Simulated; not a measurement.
# AlN (triplet): PBE, r2SCAN, PBE0, B3LYP, wB97M-V, B2PLYP over vertical spin and charge gaps, cc-pVDZ, part 2 of 3

Gaussian basis; cc-pVDZ, all electrons in the functionals, frozen cores in the correlation of double hybrids and RPA. The steps go on from the part before.

### Step 15. PBE0, charge 1, doublet

Input file in.yaml:

```yaml
crystal:
  periodic: [false, false, false]
  atoms:
    - {symbol: Al, position_ang: [0.000000, 0.000000, 0.000000]}
    - {symbol: N, position_ang: [0.000000, 0.000000, 1.789283]}
basis:
  gaussian: {orbitals: cc-pVDZ}
total_charge: 1
magnetization: {spin_polarized: true, initial_magnetization: 1}
hamiltonian: {xc: {name: PBE0}}
output: {forces: true, orbitals: {seedname: orbitals}}
```

Command:

```
> dft run in.yaml --threads 1 --pin off --events-out ev --progress --plain --max-ram 3968MiB --backend cpu
```

The log of the run, cut to the lines that bear on the results:

```text
Functional definition: PBE0
  name "PBE0"
  cite "Adamo & Barone, J. Chem. Phys. 110, 6158 (1999) doi:10.1063/1.478522"
  cite "Perdew, Burke & Ernzerhof, Phys. Rev. Lett. 77, 3865 (1996) doi:10.1103/PhysRevLett.77.3865"
  parent pbe
[...]
318 factors; integrals over basis functions are off by at most 3.7e-4 eV
[...]
mean field -8069.14968761 eV, -296.5357815534 hartree, gradient 7.9e-6 eV, S^2 1.759685; 5 other end points of the search recorded, 0 dependent functions left out
[...]
reference -8069.14970865 eV, -296.5357823266 hartree; 10, 9 occupied and 22, 23 virtual orbitals, 318 factors
Total energy: -8069.14970865 eV, -296.5357823266 hartree
Atom 0 at     0.000000     0.000000     0.000000 Å, force    -0.000000     0.000000    -2.945515 eV/Å
Atom 1 at     0.000000     0.000000     1.789283 Å, force     0.000000    -0.000000     2.945515 eV/Å
Dipole moment:    -0.000000     0.000000    -0.727181 e Å
```

Wall time 2.6 s (1 thread of AMD EPYC 7R13, shared host).

From the report: ⟨S²⟩ of the determinant 1.760 (pure doublet: 0.75). The determinant is far from a pure spin state, so its energy mixes those of several spin states (harmless only where they are near-degenerate, as at dissociation).

From charge 0, triplet: +204.3 kcal/mol.

### Step 16. PBE0, charge 1, quartet

in.yaml, as its differences from that of step 15:

```diff
@@ -8,4 +8,4 @@
 total_charge: 1
-magnetization: {spin_polarized: true, initial_magnetization: 1}
+magnetization: {spin_polarized: true, initial_magnetization: 3}
 hamiltonian: {xc: {name: PBE0}}
-output: {forces: true, orbitals: {seedname: orbitals}}
+output: {orbitals: {seedname: orbitals}}
```

The command is unchanged.

The log of the run, cut to the lines that bear on the results:

```text
Functional definition: PBE0
  name "PBE0"
  cite "Adamo & Barone, J. Chem. Phys. 110, 6158 (1999) doi:10.1063/1.478522"
  cite "Perdew, Burke & Ernzerhof, Phys. Rev. Lett. 77, 3865 (1996) doi:10.1103/PhysRevLett.77.3865"
  parent pbe
[...]
318 factors; integrals over basis functions are off by at most 3.7e-4 eV
[...]
mean field -8069.51644621 eV, -296.5492596835 hartree, gradient 1.2e-5 eV, S^2 3.760304; 0 other end points of the search recorded, 0 dependent functions left out
reference -8069.51646823 eV, -296.5492604927 hartree; 11, 8 occupied and 21, 24 virtual orbitals, 318 factors
Total energy: -8069.51646823 eV, -296.5492604927 hartree
```

Run time: 0.55 s. Hardware: 1 thread of AMD EPYC 7R13, shared host.

From the report: ⟨S²⟩ of the determinant 3.760 (pure quartet: 3.75).

From charge 0, triplet: +195.8 kcal/mol.

Orbitals, density, ELF and potential are computed afterwards from the orbital file.

Frontier orbitals at PBE0/cc-pVDZ (alpha spin), with the share of their density that lies nearest to each atom:

```
orbital  energy (eV)            lies on
   HOMO       -14.49  Al1 78 %; N2 22 %
   LUMO        -8.11  Al1 88 %; N2 12 %
```

ELF in a plane through or near 2 of the atoms.

Values, 10 rows by 14 columns:
```
0.00 0.00 0.00 0.00 0.01 0.01 0.00 0.00 0.00 0.00 0.00 0.00 0.00 0.00
0.00 0.00 0.07 0.37 0.52 0.28 0.05 0.01 0.01 0.01 0.00 0.00 0.00 0.00
0.00 0.03 0.63 0.94 0.89 0.60 0.20 0.11 0.11 0.15 0.11 0.03 0.00 0.00
0.01 0.41 0.99 1.00 0.69 0.25 0.34 0.47 0.57 0.67 0.61 0.32 0.01 0.00
0.04 0.76 1.00 0.96 0.18 0.77 0.18 0.72 0.64 0.71 0.90 0.66 0.08 0.00
0.06 0.81 1.00 0.92 0.35 0.61 0.42 0.72 0.40 0.48 0.93 0.71 0.11 0.00
0.02 0.64 1.00 0.99 0.22 0.15 0.16 0.64 0.74 0.81 0.81 0.52 0.04 0.00
0.00 0.15 0.93 0.99 0.91 0.63 0.35 0.26 0.29 0.38 0.32 0.13 0.00 0.00
0.00 0.01 0.40 0.82 0.82 0.51 0.13 0.06 0.06 0.08 0.05 0.01 0.00 0.00
0.00 0.00 0.01 0.04 0.12 0.08 0.01 0.00 0.00 0.00 0.00 0.00 0.00 0.00
```
The map spans 7.0 Å across and 5.2 Å up, centred on the molecule. Atoms in the plane (x, y in Å): Al1 (-0.9, 0.0), N2 (0.9, 0.0).

On the surface of density 0.002 e/bohr³ the electrostatic potential runs from 3.90 V near N2 to 8.72 V near Al1.

The spin density lies nearest to N2 76 %; Al1 24 %.

### Step 17. B3LYP, charge 0, triplet

Input file in.yaml:

```yaml
crystal:
  periodic: [false, false, false]
  atoms:
    - {symbol: Al, position_ang: [0.000000, 0.000000, 0.000000]}
    - {symbol: N, position_ang: [0.000000, 0.000000, 1.789283]}
basis:
  gaussian: {orbitals: cc-pVDZ}
magnetization: {spin_polarized: true, initial_magnetization: 2}
hamiltonian: {xc: {name: B3LYP}}
```

Launched as before.

The log of the run, cut to the lines that bear on the results:

```text
Functional definition: B3LYP
  name "B3LYP"
  cite "Stephens, Devlin, Chabalowski & Frisch, J. Phys. Chem. 98, 11623 (1994) doi:10.1021/j100096a001"
  cite "Becke, Phys. Rev. A 38, 3098 (1988) doi:10.1103/PhysRevA.38.3098"
  cite "Lee, Yang & Parr, Phys. Rev. B 37, 785 (1988) doi:10.1103/PhysRevB.37.785"
  cite "Vosko, Wilk & Nusair, Can. J. Phys. 58, 1200 (1980) doi:10.1139/p80-159"
[...]
318 factors; integrals over basis functions are off by at most 3.7e-4 eV
[...]
mean field -8083.48626422 eV, -297.0626410261 hartree, gradient 1.6e-6 eV, S^2 2.023519; 1 other end points of the search recorded, 0 dependent functions left out
reference -8083.48643175 eV, -297.0626471828 hartree; 11, 9 occupied and 21, 23 virtual orbitals, 318 factors
Total energy: -8083.48643175 eV, -297.0626471828 hartree
```

Run time: 0.94 s. Hardware: 1 thread of AMD EPYC 7R13, shared host.

From the report: ⟨S²⟩ of the determinant 2.024 (pure triplet: 2.00).

### Step 18. B3LYP, charge 0, singlet

in.yaml, as its differences from that of step 17:

```diff
@@ -7,3 +7,3 @@
   gaussian: {orbitals: cc-pVDZ}
-magnetization: {spin_polarized: true, initial_magnetization: 2}
+magnetization: {spin_polarized: true, initial_magnetization: 0}
 hamiltonian: {xc: {name: B3LYP}}
```

Launched as before.

The log of the run, cut to the lines that bear on the results:

```text
Functional definition: B3LYP
  name "B3LYP"
  cite "Stephens, Devlin, Chabalowski & Frisch, J. Phys. Chem. 98, 11623 (1994) doi:10.1021/j100096a001"
  cite "Becke, Phys. Rev. A 38, 3098 (1988) doi:10.1103/PhysRevA.38.3098"
  cite "Lee, Yang & Parr, Phys. Rev. B 37, 785 (1988) doi:10.1103/PhysRevB.37.785"
  cite "Vosko, Wilk & Nusair, Can. J. Phys. 58, 1200 (1980) doi:10.1139/p80-159"
[...]
318 factors; integrals over basis functions are off by at most 3.7e-4 eV
[...]
mean field -8083.15477935 eV, -297.0504591821 hartree, gradient 1.3e-6 eV, S^2 1.012231; 14 other end points of the search recorded, 0 dependent functions left out
reference -8083.15494671 eV, -297.0504653325 hartree; 10, 10 occupied and 22, 22 virtual orbitals, 318 factors
Total energy: -8083.15494671 eV, -297.0504653325 hartree
```

Wall time 4.8 s (1 thread of AMD EPYC 7R13, shared host).

From the report: ⟨S²⟩ of the determinant 1.012 (pure singlet: 0.00). The determinant is far from a pure spin state, so its energy mixes those of several spin states (harmless only where they are near-degenerate, as at dissociation).

From charge 0, triplet: +7.6 kcal/mol.

### Step 19. B3LYP, charge 0, quintet

in.yaml, as its differences from that of step 18:

```diff
@@ -7,3 +7,3 @@
   gaussian: {orbitals: cc-pVDZ}
-magnetization: {spin_polarized: true, initial_magnetization: 0}
+magnetization: {spin_polarized: true, initial_magnetization: 4}
 hamiltonian: {xc: {name: B3LYP}}
```

Same command.

The log of the run, cut to the lines that bear on the results:

```text
Functional definition: B3LYP
  name "B3LYP"
  cite "Stephens, Devlin, Chabalowski & Frisch, J. Phys. Chem. 98, 11623 (1994) doi:10.1021/j100096a001"
  cite "Becke, Phys. Rev. A 38, 3098 (1988) doi:10.1103/PhysRevA.38.3098"
  cite "Lee, Yang & Parr, Phys. Rev. B 37, 785 (1988) doi:10.1103/PhysRevB.37.785"
  cite "Vosko, Wilk & Nusair, Can. J. Phys. 58, 1200 (1980) doi:10.1139/p80-159"
[...]
318 factors; integrals over basis functions are off by at most 3.7e-4 eV
[...]
mean field -8080.69341962 eV, -296.9600058805 hartree, gradient 1.3e-5 eV, S^2 6.006488; 1 other end points of the search recorded, 0 dependent functions left out
reference -8080.69359618 eV, -296.9600123688 hartree; 12, 8 occupied and 20, 24 virtual orbitals, 318 factors
Total energy: -8080.69359618 eV, -296.9600123688 hartree
```

It took 0.68 s on 1 thread of AMD EPYC 7R13, shared host.

From the report: ⟨S²⟩ of the determinant 6.006 (pure quintet: 6.00).

From charge 0, triplet: +64.4 kcal/mol.

### Step 20. B3LYP, charge 1, doublet

in.yaml, as its differences from that of step 19:

```diff
@@ -7,3 +7,4 @@
   gaussian: {orbitals: cc-pVDZ}
-magnetization: {spin_polarized: true, initial_magnetization: 4}
+total_charge: 1
+magnetization: {spin_polarized: true, initial_magnetization: 1}
 hamiltonian: {xc: {name: B3LYP}}
```

The command is unchanged.

The log of the run, cut to the lines that bear on the results:

```text
Functional definition: B3LYP
  name "B3LYP"
  cite "Stephens, Devlin, Chabalowski & Frisch, J. Phys. Chem. 98, 11623 (1994) doi:10.1021/j100096a001"
  cite "Becke, Phys. Rev. A 38, 3098 (1988) doi:10.1103/PhysRevA.38.3098"
  cite "Lee, Yang & Parr, Phys. Rev. B 37, 785 (1988) doi:10.1103/PhysRevB.37.785"
  cite "Vosko, Wilk & Nusair, Can. J. Phys. 58, 1200 (1980) doi:10.1139/p80-159"
[...]
318 factors; integrals over basis functions are off by at most 3.7e-4 eV
[...]
mean field -8074.48777984 eV, -296.7319528246 hartree, gradient 5.6e-6 eV, S^2 1.757573; 4 other end points of the search recorded, 0 dependent functions left out
reference -8074.48794429 eV, -296.7319588681 hartree; 10, 9 occupied and 22, 23 virtual orbitals, 318 factors
Total energy: -8074.48794429 eV, -296.7319588681 hartree
```

Run time: 2.2 s. Hardware: 1 thread of AMD EPYC 7R13, shared host.

From the report: ⟨S²⟩ of the determinant 1.758 (pure doublet: 0.75). The determinant is far from a pure spin state, so its energy mixes those of several spin states (harmless only where they are near-degenerate, as at dissociation).

From charge 0, triplet: +207.5 kcal/mol.

### Step 21. B3LYP, charge 1, quartet

in.yaml, as its differences from that of step 20:

```diff
@@ -8,3 +8,3 @@
 total_charge: 1
-magnetization: {spin_polarized: true, initial_magnetization: 1}
+magnetization: {spin_polarized: true, initial_magnetization: 3}
 hamiltonian: {xc: {name: B3LYP}}
```

Same command.

The log of the run, cut to the lines that bear on the results:

```text
Functional definition: B3LYP
  name "B3LYP"
  cite "Stephens, Devlin, Chabalowski & Frisch, J. Phys. Chem. 98, 11623 (1994) doi:10.1021/j100096a001"
  cite "Becke, Phys. Rev. A 38, 3098 (1988) doi:10.1103/PhysRevA.38.3098"
  cite "Lee, Yang & Parr, Phys. Rev. B 37, 785 (1988) doi:10.1103/PhysRevB.37.785"
  cite "Vosko, Wilk & Nusair, Can. J. Phys. 58, 1200 (1980) doi:10.1139/p80-159"
[...]
318 factors; integrals over basis functions are off by at most 3.7e-4 eV
[...]
mean field -8074.86739165 eV, -296.7459033014 hartree, gradient 7.6e-5 eV, S^2 3.758723; 0 other end points of the search recorded, 0 dependent functions left out
reference -8074.86755560 eV, -296.7459093263 hartree; 11, 8 occupied and 21, 24 virtual orbitals, 318 factors
Total energy: -8074.86755560 eV, -296.7459093263 hartree
```

It took 0.55 s on 1 thread of AMD EPYC 7R13, shared host.

From the report: ⟨S²⟩ of the determinant 3.759 (pure quartet: 3.75).

From charge 0, triplet: +198.8 kcal/mol.

### Step 22. wB97M-V, charge 0, triplet

Input file in.yaml:

```yaml
crystal:
  periodic: [false, false, false]
  atoms:
    - {symbol: Al, position_ang: [0.000000, 0.000000, 0.000000]}
    - {symbol: N, position_ang: [0.000000, 0.000000, 1.789283]}
basis:
  gaussian: {orbitals: cc-pVDZ}
magnetization: {spin_polarized: true, initial_magnetization: 2}
hamiltonian: {xc: {name: wB97M-V}}
output: {forces: true, orbitals: {seedname: orbitals}}
```

The command is unchanged.

The log of the run:

```text
Functional definition: wB97M-V
  name "wB97M-V"
  cite "Mardirossian & Head-Gordon, J. Chem. Phys. 144, 214110 (2016) doi:10.1063/1.4952647"
  cite "Becke, J. Chem. Phys. 107, 8554 (1997) doi:10.1063/1.475007"
  cite "Vydrov & Van Voorhis, J. Chem. Phys. 133, 244103 (2010) doi:10.1063/1.3521275"
  # Of w^i u^j: cxij and so on, Table III.
  parameter omega = 0.3/bohr
  parameter cx = 0.15
  parameter cx01 = 1.007
  parameter cx10 = 0.259
  parameter css00 = 0.443
  parameter css04 = -1.437
  parameter css10 = -4.535
  parameter css20 = -3.390
  parameter css43 = 4.278
  parameter cos00 = 1.000
  parameter cos10 = 1.358
  parameter cos20 = 2.924
  parameter cos21 = -8.812
  parameter cos60 = -1.390
  parameter cos61 = 9.142
  parameter b = 6.0
  parameter c = 0.01
  gx(w, u) = 1 - cx + cx01*u + cx10*w
  gss(w, u) = css00 + css04*u^4 + css10*w + css20*w^2 + css43*w^4*u^3
  gos(w, u) = cos00 + cos10*w + (cos20 + cos21*u)*w^2 + (cos60 + cos61*u)*w^6
  exchange = spin_sum(e_x_unif_sr(omega)*gx(b97_w, b97_u_x)) + cx*exact_x_sr(omega) + exact_x_lr(omega)
  correlation = spin_sum(e_c_pw_mod_same_spin*gss(b97_w, b97_u_same))
      + integral(e_c_pw_mod_opposite_spin*gos(b97_w_opposite, b97_u_opposite)) + vv10(b, c)
318 factors; integrals over basis functions are off by at most 3.7e-4 eV
96 factors; integrals over basis functions are off by at most 2.2e-5 eV
mean field evaluation 1: about -8077.0667 eV, gradient 2.8e1 eV
mean field evaluation 2: about -8065.5625 eV, gradient 5.2e1 eV
mean field evaluation 4: about -8082.0330 eV, gradient 1.2e0 eV
mean field evaluation 8: about -8082.1054 eV, gradient 6.7e-2 eV
mean field evaluation 16: about -8082.1056 eV, gradient 2.7e-4 eV
mean field evaluation 32: about -8082.1056 eV, gradient 1.0e-5 eV
mean field -8082.10555870 eV, -297.0119010343 hartree, gradient 1.0e-5 eV, S^2 2.021846; 1 other end points of the search recorded, 0 dependent functions left out
the calculation of the forces begins
reference -8082.10559093 eV, -297.0119022186 hartree; 11, 9 occupied and 21, 23 virtual orbitals, 318 factors
Total energy: -8082.10559093 eV, -297.0119022186 hartree
Atom 0 at     0.000000     0.000000     0.000000 Å, force    -0.000000     0.000000    -0.740632 eV/Å
Atom 1 at     0.000000     0.000000     1.789283 Å, force    -0.000000     0.000000     0.740632 eV/Å
Dipole moment:    -0.000000     0.000000    -0.461724 e Å
```

Wall time 4.9 s (1 thread of AMD EPYC 7R13, shared host).

From the report: ⟨S²⟩ of the determinant 2.022 (pure triplet: 2.00).

### Step 23. wB97M-V, charge 0, singlet

in.yaml, as its differences from that of step 22:

```diff
@@ -7,3 +7,3 @@
   gaussian: {orbitals: cc-pVDZ}
-magnetization: {spin_polarized: true, initial_magnetization: 2}
+magnetization: {spin_polarized: true, initial_magnetization: 0}
 hamiltonian: {xc: {name: wB97M-V}}
```

The command is unchanged.

The log of the run:

```text
Functional definition: wB97M-V
  name "wB97M-V"
  cite "Mardirossian & Head-Gordon, J. Chem. Phys. 144, 214110 (2016) doi:10.1063/1.4952647"
  cite "Becke, J. Chem. Phys. 107, 8554 (1997) doi:10.1063/1.475007"
  cite "Vydrov & Van Voorhis, J. Chem. Phys. 133, 244103 (2010) doi:10.1063/1.3521275"
  # Of w^i u^j: cxij and so on, Table III.
  parameter omega = 0.3/bohr
  parameter cx = 0.15
  parameter cx01 = 1.007
  parameter cx10 = 0.259
  parameter css00 = 0.443
  parameter css04 = -1.437
  parameter css10 = -4.535
  parameter css20 = -3.390
  parameter css43 = 4.278
  parameter cos00 = 1.000
  parameter cos10 = 1.358
  parameter cos20 = 2.924
  parameter cos21 = -8.812
  parameter cos60 = -1.390
  parameter cos61 = 9.142
  parameter b = 6.0
  parameter c = 0.01
  gx(w, u) = 1 - cx + cx01*u + cx10*w
  gss(w, u) = css00 + css04*u^4 + css10*w + css20*w^2 + css43*w^4*u^3
  gos(w, u) = cos00 + cos10*w + (cos20 + cos21*u)*w^2 + (cos60 + cos61*u)*w^6
  exchange = spin_sum(e_x_unif_sr(omega)*gx(b97_w, b97_u_x)) + cx*exact_x_sr(omega) + exact_x_lr(omega)
  correlation = spin_sum(e_c_pw_mod_same_spin*gss(b97_w, b97_u_same))
      + integral(e_c_pw_mod_opposite_spin*gos(b97_w_opposite, b97_u_opposite)) + vv10(b, c)
318 factors; integrals over basis functions are off by at most 3.7e-4 eV
96 factors; integrals over basis functions are off by at most 2.2e-5 eV
mean field evaluation 1: about -8067.9033 eV, gradient 4.6e1 eV
mean field evaluation 2: about -7981.7638 eV, gradient 9.9e1 eV
mean field evaluation 4: about -8080.6472 eV, gradient 2.0e0 eV
mean field evaluation 8: about -8080.7693 eV, gradient 6.9e-2 eV
mean field evaluation 16: about -8080.7694 eV, gradient 6.7e-5 eV
mean field evaluation 32: about -8081.6236 eV, gradient 1.5e-3 eV
mean field evaluation 64: about -8080.7763 eV, gradient 1.9e-4 eV
mean field evaluation 96: about -8080.7694 eV, gradient 5.5e-5 eV
mean field -8081.62361131 eV, -296.9941897946 hartree, gradient 1.5e-6 eV, S^2 1.009957; 8 other end points of the search recorded, 0 dependent functions left out
the calculation of the forces begins
reference -8081.62364385 eV, -296.9941909902 hartree; 10, 10 occupied and 22, 22 virtual orbitals, 318 factors
Total energy: -8081.62364385 eV, -296.9941909902 hartree
Atom 0 at     0.000000     0.000000     0.000000 Å, force    -0.000000     0.000000    -0.199484 eV/Å
Atom 1 at     0.000000     0.000000     1.789283 Å, force    -0.000000     0.000000     0.199484 eV/Å
Dipole moment:    -0.000000     0.000000    -0.596709 e Å
```

Run time: 11 s. Hardware: 1 thread of AMD EPYC 7R13, shared host.

From the report: ⟨S²⟩ of the determinant 1.010 (pure singlet: 0.00). The determinant is far from a pure spin state, so its energy mixes those of several spin states (harmless only where they are near-degenerate, as at dissociation).

From charge 0, triplet: +11.1 kcal/mol.

### Step 24. wB97M-V, charge 0, quintet

Input file in.yaml:

```yaml
crystal:
  periodic: [false, false, false]
  atoms:
    - {symbol: Al, position_ang: [0.000000, 0.000000, 0.000000]}
    - {symbol: N, position_ang: [0.000000, 0.000000, 1.789283]}
basis:
  gaussian: {orbitals: cc-pVDZ}
magnetization: {spin_polarized: true, initial_magnetization: 4}
hamiltonian: {xc: {name: wB97M-V}}
output: {orbitals: {seedname: orbitals}}
```

The command is unchanged.

The log of the run, cut to the lines that bear on the results:

```text
Functional definition: wB97M-V
  name "wB97M-V"
  cite "Mardirossian & Head-Gordon, J. Chem. Phys. 144, 214110 (2016) doi:10.1063/1.4952647"
  cite "Becke, J. Chem. Phys. 107, 8554 (1997) doi:10.1063/1.475007"
  cite "Vydrov & Van Voorhis, J. Chem. Phys. 133, 244103 (2010) doi:10.1063/1.3521275"
  # Of w^i u^j: cxij and so on, Table III.
[...]
  gx(w, u) = 1 - cx + cx01*u + cx10*w
[...]
318 factors; integrals over basis functions are off by at most 3.7e-4 eV
96 factors; integrals over basis functions are off by at most 2.2e-5 eV
[...]
mean field -8079.20750907 eV, -296.9053996746 hartree, gradient 7.5e-5 eV, S^2 6.007495; 0 other end points of the search recorded, 0 dependent functions left out
reference -8079.20753815 eV, -296.9054007435 hartree; 12, 8 occupied and 20, 24 virtual orbitals, 318 factors
Total energy: -8079.20753815 eV, -296.9054007435 hartree
```

It took 2 s on 1 thread of AMD EPYC 7R13, shared host.

From the report: ⟨S²⟩ of the determinant 6.007 (pure quintet: 6.00).

From charge 0, triplet: +66.8 kcal/mol.

### Step 25. wB97M-V, charge 1, doublet

Input file in.yaml:

```yaml
crystal:
  periodic: [false, false, false]
  atoms:
    - {symbol: Al, position_ang: [0.000000, 0.000000, 0.000000]}
    - {symbol: N, position_ang: [0.000000, 0.000000, 1.789283]}
basis:
  gaussian: {orbitals: cc-pVDZ}
total_charge: 1
magnetization: {spin_polarized: true, initial_magnetization: 1}
hamiltonian: {xc: {name: wB97M-V}}
output: {forces: true, orbitals: {seedname: orbitals}}
```

Launched as before.

The log of the run:

```text
Functional definition: wB97M-V
  name "wB97M-V"
  cite "Mardirossian & Head-Gordon, J. Chem. Phys. 144, 214110 (2016) doi:10.1063/1.4952647"
  cite "Becke, J. Chem. Phys. 107, 8554 (1997) doi:10.1063/1.475007"
  cite "Vydrov & Van Voorhis, J. Chem. Phys. 133, 244103 (2010) doi:10.1063/1.3521275"
  # Of w^i u^j: cxij and so on, Table III.
  parameter omega = 0.3/bohr
  parameter cx = 0.15
  parameter cx01 = 1.007
  parameter cx10 = 0.259
  parameter css00 = 0.443
  parameter css04 = -1.437
  parameter css10 = -4.535
  parameter css20 = -3.390
  parameter css43 = 4.278
  parameter cos00 = 1.000
  parameter cos10 = 1.358
  parameter cos20 = 2.924
  parameter cos21 = -8.812
  parameter cos60 = -1.390
  parameter cos61 = 9.142
  parameter b = 6.0
  parameter c = 0.01
  gx(w, u) = 1 - cx + cx01*u + cx10*w
  gss(w, u) = css00 + css04*u^4 + css10*w + css20*w^2 + css43*w^4*u^3
  gos(w, u) = cos00 + cos10*w + (cos20 + cos21*u)*w^2 + (cos60 + cos61*u)*w^6
  exchange = spin_sum(e_x_unif_sr(omega)*gx(b97_w, b97_u_x)) + cx*exact_x_sr(omega) + exact_x_lr(omega)
  correlation = spin_sum(e_c_pw_mod_same_spin*gss(b97_w, b97_u_same))
      + integral(e_c_pw_mod_opposite_spin*gos(b97_w_opposite, b97_u_opposite)) + vv10(b, c)
318 factors; integrals over basis functions are off by at most 3.7e-4 eV
96 factors; integrals over basis functions are off by at most 2.2e-5 eV
mean field evaluation 1: about -8053.1847 eV, gradient 5.5e1 eV
mean field evaluation 2: about -7959.6273 eV, gradient 9.7e1 eV
mean field evaluation 4: about -8072.1615 eV, gradient 2.9e0 eV
mean field evaluation 8: about -8072.4884 eV, gradient 6.5e-1 eV
mean field evaluation 16: about -8072.6509 eV, gradient 3.5e-3 eV
mean field evaluation 32: about -8073.1594 eV, gradient 2.1e-5 eV
mean field evaluation 64: about -8073.1274 eV, gradient 1.5e0 eV
mean field -8073.15943686 eV, -296.6831371208 hartree, gradient 3.9e-6 eV, S^2 1.754995; 5 other end points of the search recorded, 0 dependent functions left out
the calculation of the forces begins
reference -8073.15946958 eV, -296.6831383231 hartree; 10, 9 occupied and 22, 23 virtual orbitals, 318 factors
Total energy: -8073.15946958 eV, -296.6831383231 hartree
Atom 0 at     0.000000     0.000000     0.000000 Å, force    -0.000000     0.000000    -2.730383 eV/Å
Atom 1 at     0.000000     0.000000     1.789283 Å, force    -0.000000     0.000000     2.730383 eV/Å
Dipole moment:    -0.000000     0.000000    -0.773946 e Å
```

Wall time 9 s (1 thread of AMD EPYC 7R13, shared host).

From the report: ⟨S²⟩ of the determinant 1.755 (pure doublet: 0.75). The determinant is far from a pure spin state, so its energy mixes those of several spin states (harmless only where they are near-degenerate, as at dissociation).

From charge 0, triplet: +206.3 kcal/mol.

(Part 2 of 3 ends here.)
